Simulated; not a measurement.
**AlPNH (triplet): wave-function methods side by side, cc-pVDZ**

Aim: climb from Hartree-Fock through coupled cluster for AlPNH (triplet) at one geometry and basis, and see what each rung misses.

Computed with an electronic-structure code, Gaussian basis. Level: cc-pVDZ, core rule «outside noble gas», up to 11 orbitals frozen.

To be run: UHF; CCSD(T) on ROHF; CCSD(T) on UHF; BCCD(T) on ROHF; CISD; CCSDT(Q) on ROHF; CCSDT(Q) on UHF.

32 further runs of the same task are left out: 6 for a known fault of the program, 15 that didn't finish, 11 set aside as unsound or not needed.

**1. The geometry**

The geometry is a PBE0/def2-TZVP stationary point (not a proven minimum).

4 atoms, charge 0, spin multiplicity 3.

Atoms are counted from 1 here; the program's logs count them from 0.

Bond lengths: Al1–N2 1.771 Å, Al1–H4 1.594 Å, N2–P3 1.530 Å. Angles: N2–Al1–H4 118.3°, Al1–N2–P3 172.0°.

In the tables R marks a restricted open-shell determinant and U an unrestricted one; energies count from the table's Hartree-Fock row.

**2. UHF**

Contents of in.yaml:

```yaml
crystal:
  periodic: [false, false, false]
  atoms:
    - {symbol: Al, position_ang: [0.000000, -0.112704, 1.722124]}
    - {symbol: N, position_ang: [0.000000, 0.075179, -0.038622]}
    - {symbol: P, position_ang: [0.000000, 0.025048, -1.568052]}
    - {symbol: H, position_ang: [0.000000, 1.202529, 2.623060]}
basis:
  gaussian: {orbitals: cc-pVDZ}
magnetization: {spin_polarized: true, initial_magnetization: 2}
hamiltonian: {xc: hf}
output: {orbitals: {seedname: orbitals}}
```

On the command line:

```console
$ dft run in.yaml --threads 1 --pin off --events-out ev --progress --plain --max-ram 2393MiB
```

The program printed:

```text
Functional definition: HF
  name "HF"
  cite "Fock, Z. Phys. 61, 126 (1930) doi:10.1007/BF01340294"
  parent pbe
  exchange = exact_x
  correlation = 0
552 factors; integrals over basis functions are off by at most 1.0e-3 eV
mean field evaluation 1: about -17347.3033 eV, gradient 2.3e1 eV
mean field evaluation 2: about -17347.3096 eV, gradient 2.4e1 eV
mean field evaluation 4: about -17350.9513 eV, gradient 3.6e0 eV
mean field evaluation 8: about -17351.3374 eV, gradient 3.8e-1 eV
mean field evaluation 16: about -17351.3906 eV, gradient 4.3e-5 eV
mean field evaluation 32: about -17351.3206 eV, gradient 3.5e-1 eV
mean field evaluation 64: about -17351.2116 eV, gradient 4.0e-1 eV
mean field evaluation 96: about -17351.0399 eV, gradient 5.5e-1 eV
mean field evaluation 128: about -17351.3906 eV, gradient 1.3e-2 eV
mean field -17351.39061362 eV, -637.6518438556 hartree, gradient 9.1e-6 eV, S^2 2.250976; 4 other end points of the search recorded, 0 dependent functions left out
reference -17351.39061362 eV, -637.6518438556 hartree; 19, 17 occupied and 36, 38 virtual orbitals, 552 factors
Total energy: -17351.39061362 eV, -637.6518438556 hartree
```

Run time: 15 s. Hardware: 1 thread of Intel Xeon at 2.50GHz, shared host.

From the report: ⟨S²⟩ of the determinant 2.251 (pure triplet: 2.00).

**3. CCSD(T) on ROHF**

in.yaml: that of step 2 with these lines changed.

```diff
@@ -9,4 +9,3 @@
   gaussian: {orbitals: cc-pVDZ}
-magnetization: {spin_polarized: true, initial_magnetization: 2}
-hamiltonian: {xc: hf}
-output: {orbitals: {seedname: orbitals}}
+magnetization: {spin_polarized: false, initial_magnetization: 2}
+correlation: {method: ccsd_t, electrons: outside_noble_gas}
```

The command is unchanged.

The program printed, shortened:

```text
Functional definition: HF
  name "HF"
  cite "Fock, Z. Phys. 61, 126 (1930) doi:10.1007/BF01340294"
  parent pbe
[...]
552 factors; integrals over basis functions are off by at most 1.0e-3 eV
[...]
mean field -17351.14749424 eV, -637.6429093832 hartree, gradient 5.6e-6 eV, S^2 2.000000; 10 other end points of the search recorded, 0 dependent functions left out
[...]
determinant -17351.14749424 eV, -637.6429093832 hartree, with singles and doubles -17360.28138271 eV, -637.9785735933 hartree
determinant -17350.84514228 eV, -637.6317981534 hartree, with singles and doubles -17359.82769394 eV, -637.9619008385 hartree
determinant -17348.03096864 eV, -637.5283791799 hartree, with singles and doubles -17357.31720858 eV, -637.8696422033 hartree
determinant -17347.98123021 eV, -637.5265513262 hartree, with singles and doubles -17357.76509276 eV, -637.8861016431 hartree
determinant -17347.86832283 eV, -637.5224020563 hartree, with singles and doubles -17357.58425082 eV, -637.8794558245 hartree
determinant -17351.14749424 eV, -637.6429093832 hartree, with singles and doubles -17360.28246420 eV, -637.9786133372 hartree
determinant -17350.84514228 eV, -637.6317981534 hartree, with singles and doubles -17359.82759227 eV, -637.9618971023 hartree
[...]
11 core orbitals not correlated: weight in the atoms' cores, before any rotation towards them, 1.000 or more for the frozen orbitals, at most 0.000 for the correlated occupied ones
reference -17351.14749424 eV, -637.6429093832 hartree; 8, 6 occupied and 36, 38 virtual orbitals, 552 factors
second order -8.43110106 eV of doubles, -0.08578625 eV of singles
cycle   1  -9.13497037 eV  change   -4.1e-7 eV  update   1.4e-6
perturbative correction -0.40246751 eV, -0.0147904082 hartree
Total energy: -17360.68493212 eV, -637.9934037604 hartree
```

Wall time 54 s (1 thread of Intel Xeon at 2.50GHz, shared host).

From the report: correlation -9.5374 eV; T1 0.036; largest double amplitude 0.07.

**4. CCSD(T) on UHF**

in.yaml: that of step 3 with these lines changed.

```diff
@@ -9,3 +9,3 @@
   gaussian: {orbitals: cc-pVDZ}
-magnetization: {spin_polarized: false, initial_magnetization: 2}
+magnetization: {spin_polarized: true, initial_magnetization: 2}
 correlation: {method: ccsd_t, electrons: outside_noble_gas}
```

Same command.

The program printed, shortened:

```text
Functional definition: HF
  name "HF"
  cite "Fock, Z. Phys. 61, 126 (1930) doi:10.1007/BF01340294"
  parent pbe
[...]
552 factors; integrals over basis functions are off by at most 1.0e-3 eV
[...]
mean field -17351.39061362 eV, -637.6518438556 hartree, gradient 2.4e-6 eV, S^2 2.250973; 18 other end points of the search recorded, 0 dependent functions left out
determinant -17351.39061362 eV, -637.6518438556 hartree, with singles and doubles -17360.29065590 eV, -637.9789143768 hartree
determinant -17351.02053542 eV, -637.6382437325 hartree, with singles and doubles -17359.83490205 eV, -637.9621657316 hartree
determinant -17349.22853109 eV, -637.5723887882 hartree, with singles and doubles -17357.06293786 eV, -637.8602979266 hartree
determinant -17349.00946678 eV, -637.5643383233 hartree, with singles and doubles -17358.56067559 eV, -637.9153387731 hartree
[...]
determinant -17348.23359953 eV, -637.5358257276 hartree, with singles and doubles -17355.92350694 eV, -637.8184246127 hartree
determinant -17348.14277566 eV, -637.5324880121 hartree, with singles and doubles -17357.54162232 eV, -637.8778892560 hartree
determinant -17351.39061362 eV, -637.6518438556 hartree, with singles and doubles -17360.29678660 eV, -637.9791396756 hartree
determinant -17351.02053542 eV, -637.6382437325 hartree, with singles and doubles -17359.83511629 eV, -637.9621736049 hartree
11 core orbitals not correlated: weight in the atoms' cores, before any rotation towards them, 1.000 or more for the frozen orbitals, at most 0.000 for the correlated occupied ones
reference -17351.39061362 eV, -637.6518438556 hartree; 8, 6 occupied and 36, 38 virtual orbitals, 552 factors
second order -7.85627051 eV of doubles, -0.00000000 eV of singles
cycle   1  -8.90617080 eV  change    2.2e-6 eV  update   2.7e-6
perturbative correction -0.37572147 eV, -0.0138075095 hartree
Total energy: -17360.67250590 eV, -637.9929471052 hartree
```

Run time: 68 s. Hardware: 1 thread of Intel Xeon at 2.50GHz, shared host.

From the report: ⟨S²⟩ of the determinant 2.251 (pure triplet: 2.00); correlation -9.2819 eV; T1 0.054; largest double amplitude 0.08.

**5. BCCD(T) on ROHF**

in.yaml: that of step 4 with these lines changed.

```diff
@@ -9,3 +9,3 @@
   gaussian: {orbitals: cc-pVDZ}
-magnetization: {spin_polarized: true, initial_magnetization: 2}
-correlation: {method: ccsd_t, electrons: outside_noble_gas}
+magnetization: {spin_polarized: false, initial_magnetization: 2}
+correlation: {method: bccd_t, electrons: outside_noble_gas}
```

The command is unchanged.

The program printed, shortened:

```text
Functional definition: HF
  name "HF"
  cite "Fock, Z. Phys. 61, 126 (1930) doi:10.1007/BF01340294"
  parent pbe
[...]
552 factors; integrals over basis functions are off by at most 1.0e-3 eV
[...]
mean field -17351.14749424 eV, -637.6429093832 hartree, gradient 5.6e-6 eV, S^2 2.000000; 10 other end points of the search recorded, 0 dependent functions left out
[...]
determinant -17351.14749424 eV, -637.6429093832 hartree, with singles and doubles -17360.28138271 eV, -637.9785735933 hartree
determinant -17350.84514228 eV, -637.6317981534 hartree, with singles and doubles -17359.82769394 eV, -637.9619008385 hartree
determinant -17348.03096864 eV, -637.5283791799 hartree, with singles and doubles -17357.31720858 eV, -637.8696422033 hartree
determinant -17347.98123021 eV, -637.5265513262 hartree, with singles and doubles -17357.76509276 eV, -637.8861016431 hartree
determinant -17347.86832283 eV, -637.5224020563 hartree, with singles and doubles -17357.58425082 eV, -637.8794558245 hartree
determinant -17351.14749424 eV, -637.6429093832 hartree, with singles and doubles -17360.28246420 eV, -637.9786133372 hartree
determinant -17350.84514228 eV, -637.6317981534 hartree, with singles and doubles -17359.82759227 eV, -637.9618971023 hartree
[...]
11 core orbitals not correlated: weight in the atoms' cores, before any rotation towards them, 1.000 or more for the frozen orbitals, at most 0.000 for the correlated occupied ones
reference -17351.14749424 eV, -637.6429093832 hartree; 8, 6 occupied and 36, 38 virtual orbitals, 552 factors
second order -8.43110106 eV of doubles, -0.08578625 eV of singles
cycle   1  -9.09043651 eV  change    4.5e-2 eV  update   2.1e-2
[...]
cycle  11  -9.10721730 eV  change   -7.4e-6 eV  update   1.4e-5
perturbative correction -0.43464054 eV, -0.0159727451 hartree
Total energy: -17360.68935208 eV, -637.9935661909 hartree
```

It took 51 s on 1 thread of Intel Xeon at 2.50GHz, shared host.

From the report: correlation -9.5419 eV; largest double amplitude 0.06.

**6. CISD**

in.yaml: that of step 5 with these lines changed.

```diff
@@ -10,2 +10,2 @@
 magnetization: {spin_polarized: false, initial_magnetization: 2}
-correlation: {method: bccd_t, electrons: outside_noble_gas}
+correlation: {active_space: {ras: {orbitals: [6, 2, 36], electrons: 14, max_holes: 2, max_particles: 2}, fixed_orbitals: true}}
```

The command is unchanged.

The program printed:

```text
Functional definition: HF
  name "HF"
  cite "Fock, Z. Phys. 61, 126 (1930) doi:10.1007/BF01340294"
  parent pbe
  exchange = exact_x
  correlation = 0
552 factors; integrals over basis functions are off by at most 1.0e-3 eV
mean field evaluation 1: about -17347.7618 eV, gradient 3.1e1 eV
mean field evaluation 2: about -17347.7680 eV, gradient 3.1e1 eV
mean field evaluation 4: about -17350.9623 eV, gradient 4.2e0 eV
mean field evaluation 8: about -17351.1463 eV, gradient 2.1e-1 eV
mean field evaluation 16: about -17350.8451 eV, gradient 2.2e-2 eV
mean field evaluation 32: about -17351.0689 eV, gradient 7.0e-1 eV
mean field -17351.14749424 eV, -637.6429093832 hartree, gradient 5.6e-6 eV, S^2 2.000000; 7 other end points of the search recorded, 0 dependent functions left out
reference -17351.14749424 eV, -637.6429093832 hartree; 19, 17 occupied and 36, 38 virtual orbitals, 552 factors
state -17359.29327127 eV, -637.9422611677 hartree
Total energy: -17359.29327127 eV, -637.9422611677 hartree
```

Run time: 35 s. Hardware: 1 thread of Intel Xeon at 2.50GHz, shared host.

From the report: 204,058 determinants.

**7. CCSDT(Q) on ROHF**

in.yaml: that of step 6 with these lines changed.

```diff
@@ -10,2 +10,2 @@
 magnetization: {spin_polarized: false, initial_magnetization: 2}
-correlation: {active_space: {ras: {orbitals: [6, 2, 36], electrons: 14, max_holes: 2, max_particles: 2}, fixed_orbitals: true}}
+correlation: {method: ccsdt_q, electrons: outside_noble_gas}
```

Same command.

The program printed, shortened:

```text
Functional definition: HF
  name "HF"
  cite "Fock, Z. Phys. 61, 126 (1930) doi:10.1007/BF01340294"
  parent pbe
[...]
1037 factors; integrals over basis functions are off by at most 1.5e-7 eV
[...]
mean field -17351.14763585 eV, -637.6429145872 hartree, gradient 5.6e-6 eV, S^2 2.000000; 10 other end points of the search recorded, 0 dependent functions left out
[...]
determinant -17351.14763585 eV, -637.6429145872 hartree, with singles and doubles -17360.28152387 eV, -637.9785787808 hartree
determinant -17350.84528123 eV, -637.6318032600 hartree, with singles and doubles -17359.82783376 eV, -637.9619059768 hartree
determinant -17348.03112317 eV, -637.5283848586 hartree, with singles and doubles -17357.31735836 eV, -637.8696477075 hartree
determinant -17347.98139416 eV, -637.5265573511 hartree, with singles and doubles -17357.76524774 eV, -637.8861073386 hartree
determinant -17347.86849117 eV, -637.5224082430 hartree, with singles and doubles -17357.58431737 eV, -637.8794582701 hartree
determinant -17351.14763585 eV, -637.6429145872 hartree, with singles and doubles -17360.28260549 eV, -637.9786185295 hartree
determinant -17350.84528123 eV, -637.6318032600 hartree, with singles and doubles -17359.82773254 eV, -637.9619022572 hartree
11 core orbitals not correlated: weight in the atoms' cores, before any rotation towards them, 1.000 or more for the frozen orbitals, at most 0.000 for the correlated occupied ones
reference -17351.14763585 eV, -637.6429145872 hartree; 8, 6 occupied and 36, 38 virtual orbitals, 1037 factors
second order -8.43112569 eV of doubles, -0.08578648 eV of singles
cycle   1  -8.60021939 eV  change   -8.1e-2 eV  update   1.3e-1
[...]
cycle  22  -9.56847894 eV  change   -1.5e-6 eV  update   1.1e-6
perturbative correction -0.04664808 eV, -0.0017142853 hartree
Total energy: -17360.76276287 eV, -637.9962639880 hartree
```

Run time: 4.2 min. Hardware: 1 thread of Intel Xeon at 2.50GHz, shared host; peak memory 0.89 GiB.

From the report: correlation -9.6151 eV; T1 0.041; largest double amplitude 0.08.

**8. CCSDT(Q) on UHF**

in.yaml: that of step 7 with these lines changed.

```diff
@@ -9,3 +9,3 @@
   gaussian: {orbitals: cc-pVDZ}
-magnetization: {spin_polarized: false, initial_magnetization: 2}
+magnetization: {spin_polarized: true, initial_magnetization: 2}
 correlation: {method: ccsdt_q, electrons: outside_noble_gas}
```

Same command.

The program printed, shortened:

```text
Functional definition: HF
  name "HF"
  cite "Fock, Z. Phys. 61, 126 (1930) doi:10.1007/BF01340294"
  parent pbe
[...]
1037 factors; integrals over basis functions are off by at most 1.5e-7 eV
[...]
mean field -17351.39075555 eV, -637.6518490713 hartree, gradient 1.8e-6 eV, S^2 2.250976; 18 other end points of the search recorded, 0 dependent functions left out
determinant -17351.39075555 eV, -637.6518490713 hartree, with singles and doubles -17360.29079719 eV, -637.9789195689 hartree
determinant -17351.02067646 eV, -637.6382489155 hartree, with singles and doubles -17359.83504183 eV, -637.9621708684 hartree
determinant -17349.22869690 eV, -637.5723948815 hartree, with singles and doubles -17357.06314879 eV, -637.8603056780 hartree
determinant -17349.00963120 eV, -637.5643443654 hartree, with singles and doubles -17358.56086794 eV, -637.9153458416 hartree
[...]
determinant -17348.14293991 eV, -637.5324940480 hartree, with singles and doubles -17357.54178663 eV, -637.8778952944 hartree
determinant -17351.39075555 eV, -637.6518490713 hartree, with singles and doubles -17360.29692826 eV, -637.9791448817 hartree
determinant -17351.02067646 eV, -637.6382489155 hartree, with singles and doubles -17359.83525612 eV, -637.9621787435 hartree
11 core orbitals not correlated: weight in the atoms' cores, before any rotation towards them, 1.000 or more for the frozen orbitals, at most 0.000 for the correlated occupied ones
reference -17351.39075555 eV, -637.6518490713 hartree; 8, 6 occupied and 36, 38 virtual orbitals, 1037 factors
second order -7.85628973 eV of doubles, -0.00000000 eV of singles
cycle   1  -8.18432000 eV  change   -3.3e-1 eV  update   1.3e-1
[...]
cycle  23  -9.32990417 eV  change   -4.7e-8 eV  update   1.2e-6
perturbative correction -0.05024918 eV, -0.0018466234 hartree
Total energy: -17360.77090890 eV, -637.9965633491 hartree
```

Wall time 4.5 min (1 thread of Intel Xeon at 2.50GHz, shared host); peak memory 0.68 GiB.

From the report: ⟨S²⟩ of the determinant 2.251 (pure triplet: 2.00); correlation -9.3802 eV; T1 0.059; largest double amplitude 0.10.

**9. The ladder**

The yardstick is UCCSDT(Q), where the cluster series has nearly closed. Rows without a time come out of other runs: HF, MP2 and CCSD of CCSD(T), CCSDT of CCSDT(Q).

Differences are taken before rounding.

```tsv
method	energy from the lowest RHF (meV)	from UCCSDT(Q) (meV)	time
RHF	0.0	+9623.4	
UHF	-243.1	+9380.3	
RMP2	-8516.9	+1106.5	
UMP2	-8099.4	+1524.0	
CISD	-8145.8	+1477.6	35 s
RCCSD	-9135.0	+488.4	
UCCSD	-9149.3	+474.1	
RCCSD(T)	-9537.4	+86.0	54 s
UCCSD(T)	-9525.0	+98.4	68 s
BCCD(T)	-9541.9	+81.6	51 s
RCCSDT	-9568.6	+54.8	
UCCSDT	-9573.2	+50.2	
RCCSDT(Q)	-9615.3	+8.1	4.2 min
UCCSDT(Q)	-9623.4	0	4.5 min
```

Among the levels timed on like hardware and quicker than the yardstick, those that no quicker one beats, quickest first: CISD (35 s, +1477.6 meV); BCCD(T) (51 s, +81.6 meV); RCCSDT(Q) (4.2 min, +8.1 meV).

With the free atoms at the same levels and basis (separate runs), the atomisation energy is 8.308 eV at UCCSDT(Q), 8.249 eV at RCCSD(T), 8.233 eV at UCCSD(T), 4.791 eV at RHF.

**10. What came out**

| quantity | value |
| --- | --- |
| UCCSDT(Q) below the RHF energy | -9.6234 eV |
| RMP2 from UCCSDT(Q) | +1106.5 meV |
| UMP2 from UCCSDT(Q) | +1524.0 meV |
| RCCSD from UCCSDT(Q) | +488.4 meV |
| RCCSD(T) from UCCSDT(Q) | +86.0 meV |
| UCCSD(T) from UCCSDT(Q) | +98.4 meV |
| RCCSDT(Q) from UCCSDT(Q) | +8.1 meV |
| levels within 1 kcal/mol (43 meV) | RCCSDT(Q) |
| T1 diagnostic | 0.036 |

**Reading.** RCCSD(T) lands +86.0 meV from the yardstick (0.9 % of the correlation energy). These misses are within one basis, not against nature; the frozen cores of restricted and unrestricted runs differ, which can shift their rows.

RCCSDT(Q) reaches 8.1 meV from the reference in 4.2 min, where UCCSDT(Q) took 4.5 min; the quickest level in the cost chart, CISD, takes 35 s and misses by 1477.6 meV.
